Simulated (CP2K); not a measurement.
# A workflow on C4H5N (pyrrole)

Aim: a structure relaxation (AM1), then a short trajectory (AM1) of C4H5N (pyrrole). 

The results are computed with CP2K 2026.2.

3 further runs of the same task are left out: 1 that didn't finish, 2 set aside as unsound or not needed.

**Experimental background.**

From CRC Handbook of Chemistry and Physics, for the gas at 298.15 K: heat of formation 25.9 kcal/mol.

The runs below are set against these values where they give the same quantity.

**1. The system as given**

The species is C4H5N (10 atoms), meant as a singlet with charge 0. SMILES: `c1cc[nH]c1`. The coordinates come from a PBE0-D4/def2-TZVP relaxation. The run starts from this shape.

Bond lengths: C1–C2 1.417 Å, C2–C3 1.371 Å, C3–N4 1.363 Å, C1–C5 1.371 Å, N4–C5 1.363 Å, C1–H6 1.079 Å, C2–H7 1.079 Å, C3–H8 1.078 Å, N4–H9 1.003 Å, C5–H10 1.078 Å. Some angles: C1–C2–C3 107.3°, C2–C1–C5 107.3°, C2–C3–N4 107.7°, C3–N4–C5 110.0°, C1–C5–N4 107.7°, C1–C2–H7 126.9°, C3–C2–H7 125.7°, C2–C1–H6 126.9°, C5–C1–H6 125.7°, C2–C3–H8 131.0°.

**2. A structure relaxation at AM1 (run 1)**

The input, molecule.inp:

```
&GLOBAL
  PROJECT_NAME molecule
  RUN_TYPE GEO_OPT
  PRINT_LEVEL LOW
&END GLOBAL

&FORCE_EVAL
  METHOD Quickstep
  &DFT
    CHARGE 0
    MULTIPLICITY 1
    &QS
      METHOD AM1
      EPS_DEFAULT 1.0E-10
      &SE
        &COULOMB
          CUTOFF [angstrom] 50
          RC_RANGE [angstrom] 0
        &END COULOMB
        &EXCHANGE
          CUTOFF [angstrom] 50
          RC_RANGE [angstrom] 0
        &END EXCHANGE
      &END SE
    &END QS
    &POISSON
      PERIODIC NONE
      POISSON_SOLVER ANALYTIC
    &END POISSON
    &SCF
      SCF_GUESS ATOMIC
      EPS_SCF 1.0E-06
      MAX_SCF 100
      ADDED_MOS 2
      &DIAGONALIZATION
        ALGORITHM STANDARD
      &END DIAGONALIZATION
      &MIXING
        METHOD DIRECT_P_MIXING
        ALPHA 0.4
      &END MIXING
    &END SCF
    &PRINT
      &MOMENTS
        PERIODIC F
        REFERENCE COM
        MAX_MOMENT 1
      &END MOMENTS
      &MULLIKEN OFF
      &END MULLIKEN
      &HIRSHFELD OFF
      &END HIRSHFELD
    &END PRINT
  &END DFT
  &SUBSYS
    &CELL
      ABC [angstrom] 18.7 19.9 19.6
      PERIODIC NONE
    &END CELL
    &COORD
      C      9.644800    10.499950     8.889450
      C     10.010400     9.181450     9.256050
      C      9.350500     8.883550    10.420450
      N      8.604800     9.971950    10.764250
      C      8.774100    10.962150     9.842450
      H      9.981500    11.049250     8.024450
      H     10.681700     8.524050     8.726450
      H      9.352600     7.991550    11.025550
      H      8.018300    10.034850    11.575550
      H      8.266400    11.908450     9.936550
    &END COORD
  &END SUBSYS
&END FORCE_EVAL

&MOTION
  &GEO_OPT
    OPTIMIZER BFGS
    MAX_ITER 100
    MAX_FORCE 4.5E-04
    RMS_FORCE 3.0E-04
  &END GEO_OPT
  &PRINT
    &TRAJECTORY
      &EACH
        GEO_OPT 1
      &END EACH
    &END TRAJECTORY
    &FORCES ON
      &EACH
        GEO_OPT 1
      &END EACH
    &END FORCES
    &RESTART OFF
    &END RESTART
    &RESTART_HISTORY OFF
    &END RESTART_HISTORY
  &END PRINT
&END MOTION
```

Command:

```bash
$ OMP_NUM_THREADS=1 cp2k.psmp -i molecule.inp > molecule.out 2>&1
```

What it wrote:

```text
CP2K| version string:                                       CP2K version 2026.2
[...]
 GLOBAL| Method name                                                        CP2K
[...]
 GLOBAL| Run type                                                        GEO_OPT
[...]
                             - Atoms:                                         10
[...]
                             - Spherical basis functions:                     25
[...]
 Number of electrons:                                                         26
[...]
     1 P_Mix/Diag. 0.40E+00    0.0     0.61508557       -20.5817870289 -2.06E+01
[...]
  *** SCF run converged in    15 steps ***
[...]
 ENERGY| Total FORCE_EVAL ( QS ) energy [hartree]            -28.906682734718437
[...]
 OPT| Step number                                                              0
[...]
 OPT| Total energy [hartree]                                      -28.9066827347
[...]
 OPT| Step number                                                              3
[...]
 OPT| Total energy [hartree]                                      -28.9131026791
[...]
 OPT| Step number                                                              4
[...]
 OPT| Total energy [hartree]                                      -28.9131041089
[...]
 ***                    GEOMETRY OPTIMIZATION COMPLETED                      ***
[...]
     9 DIIS/Diag.  0.12E-06    0.0     0.00000031       -28.9131041089 -8.78E-12
  *** SCF run converged in     9 steps ***
  Core-core repulsion energy [eV]:                           1909.59088776719955
  Core Hamiltonian energy [eV]:                             -1231.87589602253001
  Two-electron integral energy [eV]:                        -2928.96113227331762
  Electronic energy [eV]:                                   -2696.35646215918860
  Total energy [eV]:                                         -786.76557439198928
  Atomic reference energy [eV]:                               788.49194403652928
  Heat of formation [kcal/mol]:                                39.81103291767364
[...]
 SE_DIPOLE| Moment [Debye]          1.14134246      -0.12245014      -1.57877978
 SE_DIPOLE| Derivative [a.u.]       0.00000000       0.00000000       0.00000000
 ENERGY| Total FORCE_EVAL ( QS ) energy [hartree]            -28.913104108905010
[...]
```

Wall time 1.2 s (1 thread of AMD EPYC 7R43 (Zen 3), shared host); peak memory 0.18 GiB.

Step by step:

| step | energy from the first frame kept (eV) | largest force (eV/Å) |
| --- | --- | --- |
| 1 | 0.0000 | 0.3243 |
| 2 | -0.0031 | 0.2205 |
| 3 | -0.0044 | 0.0422 |
| 4 | -0.0044 | 0.0027 |
| 5 | -0.0044 | 0.0027 |

After the run. Bond lengths: C1–C2 1.435 Å, C2–C3 1.402 Å, C3–N4 1.392 Å, C1–C5 1.402 Å, N4–C5 1.392 Å, C1–H6 1.085 Å, C2–H7 1.085 Å, C3–H8 1.089 Å, N4–H9 0.984 Å, C5–H10 1.089 Å. Some angles: C1–C2–C3 107.2°, C2–C1–C5 107.2°, C2–C3–N4 108.4°, C3–N4–C5 108.8°, C1–C5–N4 108.4°, C1–C2–H7 126.4°, C3–C2–H7 126.4°, C2–C1–H6 126.4°, C5–C1–H6 126.4°, C2–C3–H8 130.1°.

**3. A short trajectory at AM1 (NVE dynamics) (run 2)**

The input, molecule.xyz:

```xyz
10

C      9.652944    10.507441     8.872481
C     10.023304     9.171753     9.243818
C      9.347202     8.870295    10.434197
N      8.581346     9.974463    10.796724
C      8.763007    10.976947     9.848477
H      9.997423    11.051739     7.999554
H     10.700046     8.517864     8.704026
H      9.358045     7.963098    11.037046
H      8.005781    10.036213    11.592883
H      8.255950    11.937393     9.932064
```

The input, calc.py:

```python
import numpy as np
from ase.io import read
from ase.calculators.cp2k import CP2K
from ase import units
from ase.md.verlet import VelocityVerlet
from ase.md.velocitydistribution import MaxwellBoltzmannDistribution, Stationary, ZeroRotation

atoms = read("molecule.xyz")
atoms.set_cell([18.7, 20.0, 19.6])
atoms.center()
template = """
&FORCE_EVAL
    METHOD QUICKSTEP
    &DFT
        CHARGE 0
        MULTIPLICITY 1
        &QS
            METHOD AM1
            EPS_DEFAULT 1.0E-10
            &SE
                &COULOMB
                    CUTOFF [angstrom] 50
                    RC_RANGE [angstrom] 0
                &END COULOMB
                &EXCHANGE
                    CUTOFF [angstrom] 50
                    RC_RANGE [angstrom] 0
                &END EXCHANGE
            &END SE
        &END QS
        &POISSON
            PERIODIC NONE
            POISSON_SOLVER ANALYTIC
        &END POISSON
        &SCF
            SCF_GUESS ATOMIC
            EPS_SCF 1.0E-06
            MAX_SCF 100
            ADDED_MOS 2
            &DIAGONALIZATION
                ALGORITHM STANDARD
            &END DIAGONALIZATION
            &MIXING
                METHOD DIRECT_P_MIXING
                ALPHA 0.4
            &END MIXING
        &END SCF
        &PRINT
            &MOMENTS
                PERIODIC F
                REFERENCE COM
                MAX_MOMENT 1
            &END MOMENTS
            &MULLIKEN OFF
            &END MULLIKEN
            &HIRSHFELD OFF
            &END HIRSHFELD
        &END PRINT
    &END DFT
    &SUBSYS
    &END SUBSYS
&END FORCE_EVAL
"""
cp2k = CP2K(command="cp2k.psmp -s", label="molecule", inp=template, basis_set=None, basis_set_file=None, potential_file=None, pseudo_potential=None, xc=None, cutoff=None, max_scf=None, charge=None, uks=False,
            force_eval_method=None, print_level="LOW", poisson_solver=None, stress_tensor=False)
atoms.calc = cp2k
MaxwellBoltzmannDistribution(atoms, temperature_K=300, rng=np.random.default_rng(8784))
Stationary(atoms)
ZeroRotation(atoms)
dyn = VelocityVerlet(atoms, timestep=0.25 * units.fs, trajectory="md.traj")
def report():
    print(f"{dyn.nsteps:4d} {atoms.get_potential_energy():16.6f} {atoms.get_kinetic_energy():10.6f} {atoms.get_temperature():8.1f}")
dyn.attach(report)
print("step   Epot/eV   Ekin/eV   T/K")
dyn.run(30)
```

Command:

```bash
$ OMP_NUM_THREADS=1 python calc.py
```

What it wrote:

```text
calc.py:67: DeprecationWarning: Use thermalize_momenta
  MaxwellBoltzmannDistribution(atoms, temperature_K=300, rng=np.random.default_rng(8784))
step   Epot/eV   Ekin/eV   T/K
   0      -786.765574   0.571069    441.8
   1      -786.761918   0.567444    439.0
   2      -786.751410   0.556996    430.9
   3      -786.734950   0.540619    418.2
   4      -786.713792   0.519556    401.9
   5      -786.689409   0.495273    383.2
   6      -786.663352   0.469311    363.1
   7      -786.637105   0.443146    342.8
   8      -786.611958   0.418062    323.4
   9      -786.588903   0.395046    305.6
  10      -786.568567   0.374724    289.9
  11      -786.551179   0.357325    276.4
  12      -786.536579   0.342691    265.1
  13      -786.524261   0.330323    255.5
  14      -786.513451   0.319452    247.1
  15      -786.503201   0.309138    239.2
  16      -786.492501   0.298376    230.8
  17      -786.480391   0.286214    221.4
  18      -786.466073   0.271860    210.3
  19      -786.449008   0.254781    197.1
  20      -786.428999   0.234782    181.6
  21      -786.406240   0.212059    164.1
  22      -786.381337   0.187217    144.8
  23      -786.355284   0.161245    124.7
  24      -786.329390   0.135445    104.8
  25      -786.305166   0.111318     86.1
  26      -786.284164   0.090406     69.9
  27      -786.267807   0.074119     57.3
  28      -786.257208   0.063562     49.2
  29      -786.253034   0.059396     46.0
  30      -786.255409   0.061743     47.8
```

molecule.out:

```text
CP2K| version string:                                       CP2K version 2026.2
 CP2K| Input file name                                              molecule.inp

[... 111 lines left out ...]
 SE_DIPOLE| Derivative [a.u.]       0.00000000       0.00000000       0.00000000
[... 79 lines left out ...]
  Heat of formation [kcal/mol]:                                40.13766897014634
[... 46 lines left out ...]
 SE_DIPOLE| Derivative [a.u.]       0.00000000       0.00000000       0.00000000
[... 78 lines left out ...]
  Heat of formation [kcal/mol]:                                41.56744464973768
[... 46 lines left out ...]
 SE_DIPOLE| Derivative [a.u.]       0.00000000       0.00000000       0.00000000
[... 78 lines left out ...]
  Heat of formation [kcal/mol]:                                43.35350889314819
[... 46 lines left out ...]
 SE_DIPOLE| Derivative [a.u.]       0.00000000       0.00000000       0.00000000
[... 1 line left out ...]
 ENERGY| Total FORCE_EVAL ( QS ) energy [hartree]            -28.906611566564273

 Extrapolation method: ASPC

 Number of electrons:                                                         26
 Number of occupied orbitals:                                                 13
 Number of molecular orbitals:                                                15

 Number of orbital functions:                                                 25
 Number of independent orbital functions:                                     25

 SCF WAVEFUNCTION OPTIMIZATION

  Step     Update method      Time    Convergence         Total energy    Change
  ------------------------------------------------------------------------------
     1 P_Mix/Diag. 0.40E+00    0.0     0.00071675       -28.9058575584 -2.89E+01
     2 P_Mix/Diag. 0.40E+00    0.0     0.00059500       -28.9058593568 -1.80E-06
     3 DIIS/Diag.  0.65E-04    0.0     0.00090560       -28.9058607467 -1.39E-06
     4 DIIS/Diag.  0.46E-04    0.0     0.00012768       -28.9058641355 -3.39E-06
     5 DIIS/Diag.  0.66E-04    0.0     0.00008061       -28.9058640279  1.08E-07
     6 DIIS/Diag.  0.53E-04    0.0     0.00033864       -28.9058640997 -7.18E-08
     7 DIIS/Diag.  0.79E-06
```

It took 2.5 s on 1 thread of AMD EPYC 7R43 (Zen 3), shared host; peak memory 0.18 GiB.

The path in brief:

| step | potential energy change (eV) | largest force (eV/Å) | temperature (K) |
| --- | --- | --- | --- |
| 0 | 0.0000 | 0.0027 | 442 |
| 2 | 0.0142 | 0.7710 | 431 |
| 4 | 0.0518 | 1.4442 | 402 |
| 6 | 0.1022 | 1.9866 | 363 |
| 8 | 0.1536 | 2.3799 | 323 |
| 10 | 0.1970 | 2.6167 | 290 |
| 12 | 0.2290 | 2.6960 | 265 |
| 14 | 0.2521 | 2.6236 | 247 |
| 16 | 0.2731 | 2.8534 | 231 |
| 18 | 0.2995 | 3.1195 | 210 |
| 20 | 0.3366 | 3.3373 | 182 |
| 22 | 0.3842 | 3.4838 | 145 |
| 24 | 0.4362 | 3.5418 | 105 |
| 26 | 0.4814 | 3.5015 | 70 |
| 28 | 0.5084 | 3.3612 | 49 |
| 30 | 0.5102 | 3.1268 | 48 |

**4. Outcome**

| quantity | value |
| --- | --- |
| run 1, AM1: total energy at the end | -28.91310 Eh |
| run 1, AM1: dipole moment | 1.95 D |
| run 1, AM1: heat of formation | 39.8 kcal/mol |
| run 2, AM1: potential energy of the last frame | -28.89436 Eh |

In words: The optimisation (run 1, AM1) took 4 steps. At AM1: The measured heat of formation at 298 K is 25.9 kcal/mol (CRC Handbook of Chemistry and Physics); the method is off by +14.0 kcal/mol. The run spans only 8 fs, so it is not equilibrated: the temperature averages 136 K over its second half, against 442 K at the start, as kinetic energy flows into the vibrations of a start near a minimum.
